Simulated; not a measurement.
# BW$_{2}$: computed properties

The calculation used an electronic-structure code, DFT PBE, scalar-relativistic, plane waves, PAW.

Plane waves to 420 eV, a k mesh through Γ of 10×10×10 on the computed 6-atom cell and Gaussian smearing (0.10 eV); no spin polarisation.

The structure is relaxed at this level of theory with its symmetry kept. Whether it is the stable form of this composition wasn't checked.

```yaml
crystal:
  lattice:
    - [-2.78998, 2.78998, 2.39520]
    - [2.78998, -2.78998, 2.39520]
    - [2.78998, 2.78998, -2.39520]
  atoms:
    - { symbol: B, position: [0.25000, 0.25000, 0.00000] }
    - { symbol: B, position: [0.75000, 0.75000, 0.00000] }
    - { symbol: W, position: [0.67013, 0.17013, 0.84026] }
    - { symbol: W, position: [0.17013, 0.32987, 0.50000] }
    - { symbol: W, position: [0.32987, 0.82987, 0.15974] }
    - { symbol: W, position: [0.82987, 0.67013, 0.50000] }
```

```
Space group                                                       : I4/mcm (No. 140)
Volume per atom                                                   : 12.43 Å³
Formation energy from the elements' standard states (uncorrected) : -0.263 eV/atom
Kohn–Sham band gap                                                : none (metal)
Density of states at the Fermi level                              : 3.58 states/eV per cell
Löwdin character within 0.5 eV of the Fermi level                 : W 5d 88 %
Bulk modulus                                                      : 328 GPa
Its pressure derivative                                           : 4.2
Bader charges (e)                                                 : B (2 in the cell) -0.98, W (4 in the cell) 0.49
```

Spin-orbit coupling is left out, which matters for the bands of heavy elements.

Timing: 11 of the runs behind this took 0.82 to 52 s of wall time each (median 14 s), on 1 to 8 threads of Arm Neoverse V2 or Intel Xeon 6975P-C (Granite Rapids), where recorded. For example: PBE fixed-volume relaxation (7 runs), 12 to 16 s each on 2 threads; PBE cell relaxation, 40 s on 2 threads; PBE single point, 52 s on 2 threads. Each time covers all that its run computed. Some hosts were shared with other jobs. The program was a development build.
